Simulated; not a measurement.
# BSiPH (sextet): one geometry, many settings

Aim: run BSiPH (sextet) at one geometry under a spread of methods and options, and see what each costs and gives.

The runs use an electronic-structure code, Gaussian basis; the settings change from run to run.

20 further runs of the same task are left out: 8 that didn't finish, 12 set aside as unsound or not needed.

## (1) The system

The geometry is a PBE0/def2-TZVP stationary point (not a proven minimum) of the parent state, kept for this charge and spin.

4 atoms, charge 0, spin multiplicity 6.

Atoms are counted from 1 here; the program's logs count them from 0.

Bond lengths: B1–Si2 1.909 Å, B1–P3 1.756 Å, Si2–H4 1.489 Å. Angles: Si2–B1–P3 174.7°, B1–Si2–H4 123.1°.

## (2) BCCD on ROHF/STO-3G

Contents of in.yaml:

```yaml
crystal:
  periodic: [false, false, false]
  atoms:
    - {symbol: B, position_ang: [-0.000235, -0.216621, -0.738904]}
    - {symbol: Si, position_ang: [0.000057, -0.360027, 1.164652]}
    - {symbol: P, position_ang: [0.000067, -0.246140, -2.494670]}
    - {symbol: H, position_ang: [0.000110, 0.822787, 2.068922]}
basis:
  gaussian: {orbitals: STO-3G, fitting: {mean_field: def2-universal-jkfit}}
magnetization: {spin_polarized: false, initial_magnetization: 5}
correlation: {method: bccd, electrons: valence}
output: {forces: true}
```

Started as:

```
$ dft run in.yaml --threads 1 --pin off --events-out ev --progress --plain --max-ram 2393MiB
```

The log of the run, shortened:

```text
Functional definition: HF
  name "HF"
  cite "Fock, Z. Phys. 61, 126 (1930) doi:10.1007/BF01340294"
  parent pbe
[...]
349 factors; integrals over basis functions are off by at most 8.1e-3 eV
[...]
mean field -17611.56606260 eV, -647.2131152523 hartree, gradient 2.9e-6 eV, S^2 8.750000; 7 other end points of the search recorded, 0 dependent functions left out
determinant -17611.56606260 eV, -647.2131152523 hartree, with singles and doubles -17613.69974810 eV, -647.2915267480 hartree
determinant -17610.68133327 eV, -647.1806020491 hartree, with singles and doubles -17612.77418308 eV, -647.2575128610 hartree
determinant -17608.88437364 eV, -647.1145650007 hartree, with singles and doubles -17611.61361093 eV, -647.2148626213 hartree
determinant -17608.37005100 eV, -647.0956639923 hartree, with singles and doubles -17610.78020044 eV, -647.1842353506 hartree
11 core orbitals not correlated: weight in the atoms' cores, before any rotation towards them, 0.999 or more for the frozen orbitals, at most 0.000 for the correlated occupied ones
reference -17611.56606260 eV, -647.2131152523 hartree; 9, 4 occupied and 4, 9 virtual orbitals, 349 factors
second order -1.36923368 eV of doubles, -0.05517467 eV of singles
cycle   1  -2.13463139 eV  change   -9.5e-4 eV  update   6.2e-3
[...]
cycle  14  -2.13064778 eV  change   -1.5e-8 eV  update   2.2e-7
[...]
Total energy: -17613.69671038 eV, -647.2914151139 hartree
Atom 0 at    -0.000235    -0.216621    -0.738904 Å, force    -0.000351     0.052455     5.851094 eV/Å
Atom 1 at     0.000057    -0.360027     1.164652 Å, force    -0.000280    -0.169028     0.014945 eV/Å
Atom 2 at     0.000067    -0.246140    -2.494670 Å, force     0.000663     0.061947    -5.446780 eV/Å
Atom 3 at     0.000110     0.822787     2.068922 Å, force    -0.000031     0.054625    -0.419259 eV/Å
Dipole moment:    -0.000024    -0.119899     0.089021 e Å
```

Run time: 3.3 s. Hardware: 1 thread of AMD EPYC, shared host.

From the report: correlation -2.1306 eV; largest double amplitude 0.04.

## (3) CASCI(5,8)/6-31G

Changes to in.yaml since step 2:

```diff
@@ -8,5 +8,5 @@
 basis:
-  gaussian: {orbitals: STO-3G, fitting: {mean_field: def2-universal-jkfit}}
+  gaussian: {orbitals: 6-31G}
 magnetization: {spin_polarized: false, initial_magnetization: 5}
-correlation: {method: bccd, electrons: valence}
-output: {forces: true}
+correlation: {active_space: {window: {electrons: 5, orbitals: 8}, fixed_orbitals: true}}
+accuracy: high
```

The command is unchanged.

The log of the run:

```text
Functional definition: HF
  name "HF"
  cite "Fock, Z. Phys. 61, 126 (1930) doi:10.1007/BF01340294"
  parent pbe
  exchange = exact_x
  correlation = 0
802 factors; integrals over basis functions are off by at most 5.1e-9 eV
mean field evaluation 1: about -17812.1663 eV, gradient 1.0e1 eV
mean field evaluation 2: about -17812.1722 eV, gradient 1.0e1 eV
mean field evaluation 4: about -17813.7462 eV, gradient 1.8e0 eV
mean field evaluation 8: about -17813.8026 eV, gradient 5.9e-3 eV
mean field evaluation 16: about -17813.3182 eV, gradient 2.3e0 eV
mean field evaluation 32: about -17813.1214 eV, gradient 1.1e0 eV
mean field -17813.80263434 eV, -654.6451721828 hartree, gradient 2.4e-8 eV, S^2 8.750000; 4 other end points of the search recorded, 0 dependent functions left out
reference -17813.80263434 eV, -654.6451721828 hartree; 20, 15 occupied and 17, 22 virtual orbitals, 802 factors
state -17813.83519049 eV, -654.6463685993 hartree
Total energy: -17813.83519049 eV, -654.6463685993 hartree
```

Run time: 2.2 s. Hardware: 1 thread of AMD EPYC, shared host.

From the report: 56 determinants; active occupations 1.00, 1.00, 1.00, 1.00, 1.00, 0.00, 0.00, 0.00.

## (4) CCSD(T) on UHF/cc-pVDZ

Contents of in.yaml:

```yaml
crystal:
  periodic: [false, false, false]
  atoms:
    - {symbol: B, position_ang: [-0.000235, -0.216621, -0.738904]}
    - {symbol: Si, position_ang: [0.000057, -0.360027, 1.164652]}
    - {symbol: P, position_ang: [0.000067, -0.246140, -2.494670]}
    - {symbol: H, position_ang: [0.000110, 0.822787, 2.068922]}
basis:
  gaussian: {orbitals: cc-pVDZ, point_charges: [{charge: -0.50, position_ang: [2.879, -0.391, 0.644]}]}
magnetization: {spin_polarized: true, initial_magnetization: 5}
hamiltonian: {pseudopotentials: {relativity: scalar}}
correlation: {method: ccsd_t, electrons: valence, diis_vectors: 1}
scf: {omitted_lower_state_checks: [cluster_reference]}
```

The command is unchanged.

The log of the run, shortened:

```text
Functional definition: HF
  name "HF"
  cite "Fock, Z. Phys. 61, 126 (1930) doi:10.1007/BF01340294"
  parent pbe
[...]
552 factors; integrals over basis functions are off by at most 1.4e-3 eV
[...]
mean field -17851.56016777 eV, -656.0327359436 hartree, gradient 4.1e-6 eV, S^2 8.782390; 3 other end points of the search recorded, 0 dependent functions left out
11 core orbitals not correlated: weight in the atoms' cores, before any rotation towards them, 1.000 or more for the frozen orbitals, at most 0.000 for the correlated occupied ones
reference -17851.56016777 eV, -656.0327359436 hartree; 9, 4 occupied and 35, 40 virtual orbitals, 552 factors
second order -5.10870513 eV of doubles, -0.00000000 eV of singles
cycle   1  -5.96852584 eV  change   -8.6e-1 eV  update   8.0e-2
[...]
cycle  22  -6.34166125 eV  change   -2.2e-6 eV  update   1.3e-5
perturbative correction -0.20224159 eV, -0.0074322412 hartree
Total energy: -17858.10407061 eV, -656.2732199372 hartree
Relativity: scalar
Checks for a lower state left out: cluster_reference
```

Run time: 7 s. Hardware: 1 thread of AMD EPYC, shared host.

From the report: ⟨S²⟩ of the determinant 8.782 (pure sextet: 8.75); correlation -6.5439 eV; T1 0.022; largest double amplitude 0.04.

## (5) BCCD on UHF/6-31G*

Contents of in.yaml:

```yaml
crystal:
  periodic: [false, false, false]
  atoms:
    - {symbol: B, position_ang: [-0.000235, -0.216621, -0.738904]}
    - {symbol: Si, position_ang: [0.000057, -0.360027, 1.164652]}
    - {symbol: P, position_ang: [0.000067, -0.246140, -2.494670]}
    - {symbol: H, position_ang: [0.000110, 0.822787, 2.068922]}
basis:
  gaussian: {orbitals: "6-31G*"}
magnetization: {spin_polarized: true, initial_magnetization: 5}
correlation: {method: bccd, electrons: valence}
accuracy: high
scf: {lower_state_search: full}
output: {forces: true}
```

Launched as before.

The log of the run, shortened:

```text
Functional definition: HF
  name "HF"
  cite "Fock, Z. Phys. 61, 126 (1930) doi:10.1007/BF01340294"
  parent pbe
[...]
1017 factors; integrals over basis functions are off by at most 4.1e-9 eV
[...]
mean field -17815.59515134 eV, -654.7110459677 hartree, gradient 2.8e-8 eV, S^2 8.783817; 13 other end points of the search recorded, 0 dependent functions left out
determinant -17815.59515134 eV, -654.7110459677 hartree, with singles and doubles -17821.39068750 eV, -654.9240279933 hartree
determinant -17814.72491501 eV, -654.6790653723 hartree, with singles and doubles -17820.46001513 eV, -654.8898264145 hartree
determinant -17813.53082564 eV, -654.6351833974 hartree, with singles and doubles -17819.61701176 eV, -654.8588466118 hartree
determinant -17813.08220388 eV, -654.6186968518 hartree, with singles and doubles -17819.14993663 eV, -654.8416819175 hartree
[...]
11 core orbitals not correlated: weight in the atoms' cores, before any rotation towards them, 1.000 or more for the frozen orbitals, at most 0.000 for the correlated occupied ones
reference -17815.59515134 eV, -654.7110459677 hartree; 9, 4 occupied and 35, 40 virtual orbitals, 1017 factors
second order -4.65879476 eV of doubles, -0.00000000 eV of singles
cycle   1  -5.78945406 eV  change    6.1e-3 eV  update   6.6e-3
[...]
cycle  25  -5.78649890 eV  change   4.0e-11 eV  update  9.9e-10
[...]
Total energy: -17821.38165025 eV, -654.9236958802 hartree
Atom 0 at    -0.000235    -0.216621    -0.738904 Å, force    -0.000222    -0.215670     4.580435 eV/Å
Atom 1 at     0.000057    -0.360027     1.164652 Å, force    -0.000330    -0.252376    -0.140590 eV/Å
Atom 2 at     0.000067    -0.246140    -2.494670 Å, force     0.000502     0.072291    -4.769760 eV/Å
Atom 3 at     0.000110     0.822787     2.068922 Å, force     0.000050     0.395756     0.329915 eV/Å
Dipole moment:    -0.000025    -0.010676     0.105556 e Å
```

It took 61 s on 1 thread of AMD EPYC, shared host; peak memory 0.38 GiB.

From the report: ⟨S²⟩ of the determinant 8.784 (pure sextet: 8.75); correlation -5.7865 eV; largest double amplitude 0.03.

## (6) HF/cc-pVDZ

Contents of in.yaml:

```yaml
crystal:
  periodic: [false, false, false]
  atoms:
    - {symbol: B, position_ang: [-0.000235, -0.216621, -0.738904]}
    - {symbol: Si, position_ang: [0.000057, -0.360027, 1.164652]}
    - {symbol: P, position_ang: [0.000067, -0.246140, -2.494670]}
    - {symbol: H, position_ang: [0.000110, 0.822787, 2.068922]}
basis:
  gaussian: {orbitals: cc-pVDZ}
magnetization: {spin_polarized: false, initial_magnetization: 5}
hamiltonian: {xc: hf}
output: {forces: true, orbitals: {seedname: orbitals}}
```

Launched as before.

The log of the run, shortened:

```text
Functional definition: HF
  name "HF"
  cite "Fock, Z. Phys. 61, 126 (1930) doi:10.1007/BF01340294"
  parent pbe
[...]
552 factors; integrals over basis functions are off by at most 1.4e-3 eV
[...]
mean field -17816.34980794 eV, -654.7387790860 hartree, gradient 1.4e-5 eV, S^2 8.750000; 3 other end points of the search recorded, 0 dependent functions left out
[...]
reference -17816.34980794 eV, -654.7387790860 hartree; 20, 15 occupied and 35, 40 virtual orbitals, 552 factors
Total energy: -17816.34980794 eV, -654.7387790860 hartree
Atom 0 at    -0.000235    -0.216621    -0.738904 Å, force    -0.000207    -0.151617     4.661831 eV/Å
Atom 1 at     0.000057    -0.360027     1.164652 Å, force    -0.000317    -0.122186     0.321317 eV/Å
Atom 2 at     0.000067    -0.246140    -2.494670 Å, force     0.000498     0.057429    -5.145090 eV/Å
Atom 3 at     0.000110     0.822787     2.068922 Å, force     0.000026     0.216375     0.161942 eV/Å
Dipole moment:    -0.000039    -0.035725     0.096634 e Å
```

Wall time 3.5 s (1 thread of AMD EPYC, shared host).

## (7) MP2 on ROHF/cc-pVDZ

Changes to in.yaml since step 6:

```diff
@@ -8,5 +8,5 @@
 basis:
-  gaussian: {orbitals: cc-pVDZ}
+  gaussian: {orbitals: cc-pVDZ, fitting: {mean_field: def2-universal-jkfit}}
 magnetization: {spin_polarized: false, initial_magnetization: 5}
-hamiltonian: {xc: hf}
-output: {forces: true, orbitals: {seedname: orbitals}}
+correlation: {method: mp2, electrons: valence}
+accuracy: high
```

Same command.

The log of the run:

```text
Functional definition: HF
  name "HF"
  cite "Fock, Z. Phys. 61, 126 (1930) doi:10.1007/BF01340294"
  parent pbe
  exchange = exact_x
  correlation = 0
349 factors; integrals over basis functions are off by at most 3.5e-1 eV
mean field evaluation 1: about -17814.5887 eV, gradient 1.2e1 eV
mean field evaluation 2: about -17816.0556 eV, gradient 5.1e0 eV
mean field evaluation 4: about -17816.3359 eV, gradient 5.9e-1 eV
mean field evaluation 8: about -17816.3485 eV, gradient 7.0e-7 eV
mean field evaluation 16: about -17815.3835 eV, gradient 1.5e0 eV
mean field -17816.34846128 eV, -654.7387295972 hartree, gradient 1.4e-8 eV, S^2 8.750000; 3 other end points of the search recorded, 0 dependent functions left out
mean field evaluation 32: about -17816.0187 eV, gradient 3.6e0 eV
11 core orbitals not correlated: weight in the atoms' cores, before any rotation towards them, 1.000 or more for the frozen orbitals, at most 0.000 for the correlated occupied ones
reference -17816.34846128 eV, -654.7387295972 hartree; 9, 4 occupied and 35, 40 virtual orbitals, 349 factors
second order -5.27174270 eV of doubles, -0.13573512 eV of singles
Total energy: -17821.75593909 eV, -654.9374507416 hartree
```

Wall time 4 s (1 thread of AMD EPYC, shared host).

## (8) HF/6-31G*

Changes to in.yaml since step 7:

```diff
@@ -8,5 +8,5 @@
 basis:
-  gaussian: {orbitals: cc-pVDZ, fitting: {mean_field: def2-universal-jkfit}}
+  gaussian: {orbitals: "6-31G*"}
 magnetization: {spin_polarized: false, initial_magnetization: 5}
-correlation: {method: mp2, electrons: valence}
-accuracy: high
+hamiltonian: {xc: hf}
+output: {forces: true, orbitals: {seedname: orbitals}}
```

Launched as before.

The log of the run, shortened:

```text
Functional definition: HF
  name "HF"
  cite "Fock, Z. Phys. 61, 126 (1930) doi:10.1007/BF01340294"
  parent pbe
[...]
507 factors; integrals over basis functions are off by at most 7.5e-4 eV
[...]
mean field -17815.34214611 eV, -654.7017481968 hartree, gradient 2.5e-5 eV, S^2 8.750000; 2 other end points of the search recorded, 0 dependent functions left out
[...]
reference -17815.34214611 eV, -654.7017481968 hartree; 20, 15 occupied and 35, 40 virtual orbitals, 507 factors
Total energy: -17815.34214611 eV, -654.7017481968 hartree
Atom 0 at    -0.000235    -0.216621    -0.738904 Å, force    -0.000160    -0.133161     4.563133 eV/Å
Atom 1 at     0.000057    -0.360027     1.164652 Å, force    -0.000315     0.065636     0.260772 eV/Å
Atom 2 at     0.000067    -0.246140    -2.494670 Å, force     0.000463     0.040338    -4.847718 eV/Å
Atom 3 at     0.000110     0.822787     2.068922 Å, force     0.000011     0.027187     0.023813 eV/Å
Dipole moment:    -0.000050    -0.044961     0.123079 e Å
```

It took 2.5 s on 1 thread of AMD EPYC, shared host.

## (9) BCCD/cc-pVDZ

Changes to in.yaml since step 8:

```diff
@@ -8,5 +8,6 @@
 basis:
-  gaussian: {orbitals: "6-31G*"}
+  gaussian: {orbitals: cc-pVDZ}
 magnetization: {spin_polarized: false, initial_magnetization: 5}
-hamiltonian: {xc: hf}
-output: {forces: true, orbitals: {seedname: orbitals}}
+hamiltonian: {xc: {name: PBE0}, pseudopotentials: {relativity: none}}
+correlation: {method: bccd, electrons: outside_noble_gas}
+scf: {lower_state_search: off}
```

Launched as before.

The log of the run, shortened:

```text
Functional definition: PBE0
  name "PBE0"
  cite "Adamo & Barone, J. Chem. Phys. 110, 6158 (1999) doi:10.1063/1.478522"
  cite "Perdew, Burke & Ernzerhof, Phys. Rev. Lett. 77, 3865 (1996) doi:10.1103/PhysRevLett.77.3865"
  parent pbe
[...]
552 factors; integrals over basis functions are off by at most 1.4e-3 eV
[...]
mean field -17843.69319894 eV, -655.7436301714 hartree, gradient 6.3e-6 eV, S^2 8.750000; 0 other end points of the search recorded, 0 dependent functions left out
11 core orbitals not correlated: weight in the atoms' cores, before any rotation towards them, 1.000 or more for the frozen orbitals, at most 0.000 for the correlated occupied ones
reference -17816.00120428 eV, -654.7259681378 hartree; 9, 4 occupied and 35, 40 virtual orbitals, 552 factors
second order -5.55760038 eV of doubles, -0.29673500 eV of singles
cycle   1  -6.59197507 eV  change   -7.4e-1 eV  update   6.8e-2
[...]
cycle  12  -6.85269474 eV  change   -1.1e-6 eV  update   1.6e-5
Total energy: -17822.85389901 eV, -654.9778000245 hartree
Checks for a lower state left out: stability, starts, cluster_reference, orbital_swaps, neighbouring_geometries, increment
```

It took 7.5 s on 1 thread of AMD EPYC, shared host.

From the report: correlation -6.8527 eV; largest double amplitude 0.03.

## (10) CCSDT on UHF/6-31G

Contents of in.yaml:

```yaml
crystal:
  periodic: [false, false, false]
  atoms:
    - {symbol: B, position_ang: [-0.000235, -0.216621, -0.738904]}
    - {symbol: Si, position_ang: [0.000057, -0.360027, 1.164652]}
    - {symbol: P, position_ang: [0.000067, -0.246140, -2.494670]}
    - {symbol: H, position_ang: [0.000110, 0.822787, 2.068922]}
basis:
  gaussian: {orbitals: 6-31G, fitting: {mean_field: def2-universal-jkfit}}
magnetization: {spin_polarized: true, initial_magnetization: 5}
correlation: {method: ccsdt, electrons: valence}
scf: {omitted_lower_state_checks: [cluster_reference]}
output: {forces: true}
```

Launched as before.

The log of the run, shortened:

```text
Functional definition: HF
  name "HF"
  cite "Fock, Z. Phys. 61, 126 (1930) doi:10.1007/BF01340294"
  parent pbe
[...]
349 factors; integrals over basis functions are off by at most 8.4e-2 eV
[...]
mean field -17813.92993881 eV, -654.6498505359 hartree, gradient 4.6e-6 eV, S^2 8.769305; 4 other end points of the search recorded, 0 dependent functions left out
11 core orbitals not correlated: weight in the atoms' cores, before any rotation towards them, 1.000 or more for the frozen orbitals, at most 0.000 for the correlated occupied ones
reference -17813.92993881 eV, -654.6498505359 hartree; 9, 4 occupied and 17, 22 virtual orbitals, 349 factors
second order -2.29720975 eV of doubles, -0.00000000 eV of singles
cycle   1  -2.79399969 eV  change   -5.0e-1 eV  update   7.3e-2
[...]
cycle  22  -3.18356001 eV  change   -2.5e-8 eV  update   3.2e-7
[...]
Total energy: -17817.11349882 eV, -654.7668442082 hartree
Atom 0 at    -0.000235    -0.216621    -0.738904 Å, force    -0.000839    -0.027974     5.134829 eV/Å
Atom 1 at     0.000057    -0.360027     1.164652 Å, force    -0.000092    -0.802392     0.602639 eV/Å
Atom 2 at     0.000067    -0.246140    -2.494670 Å, force     0.000870     0.010131    -6.368894 eV/Å
Atom 3 at     0.000110     0.822787     2.068922 Å, force     0.000062     0.820235     0.631425 eV/Å
Dipole moment:    -0.000037    -0.026565     0.177853 e Å
Checks for a lower state left out: cluster_reference
```

It took 91 s on 1 thread of AMD EPYC, shared host; peak memory 0.45 GiB.

From the report: ⟨S²⟩ of the determinant 8.769 (pure sextet: 8.75); correlation -3.1836 eV; T1 0.018; largest double amplitude 0.04.

## (11) The runs in one table

Where basis and cores are those of an earlier UCCSDT(Q)/cc-pVDZ run (-17823.2097 eV), and the state is the same kind, the miss against it is given.

```tsv
level	correlated	functions	energy (eV)	from UCCSDT(Q) (meV)	time
BCCD on ROHF/STO-3G	valence	24	-17613.6967		3.3 s
CASCI(5,8)/6-31G		37	-17813.8352		2.2 s
CCSD(T) on UHF/cc-pVDZ (beside a point charge, relativity set)	valence	55	-17858.1041		7 s
BCCD on UHF/6-31G*	valence	55	-17821.3817		61 s
HF/cc-pVDZ		55	-17816.3498	6859.9	3.5 s
MP2 on ROHF/cc-pVDZ	valence	55	-17821.7559	1453.8	4 s
HF/6-31G*		55	-17815.3421		2.5 s
BCCD/cc-pVDZ (on PBE0 orbitals)	outside noble gas	55	-17822.8539		7.5 s
CCSDT on UHF/6-31G	valence	37	-17817.1135		91 s
```

## (12) Outcome

```
quantity                     value
    runs                         9
quickest   CASCI(5,8)/6-31G, 2.2 s
 slowest  CCSDT on UHF/6-31G, 91 s
```

**Reading.** Total energies in different bases, with other cores or another treatment of relativity can't be set against each other. CCSDT on UHF/6-31G took 40 times as long as CASCI(5,8)/6-31G; the jobs differ in more than the method. Hartree-Fock, CASSCF and CASCI lack dynamic correlation by design.
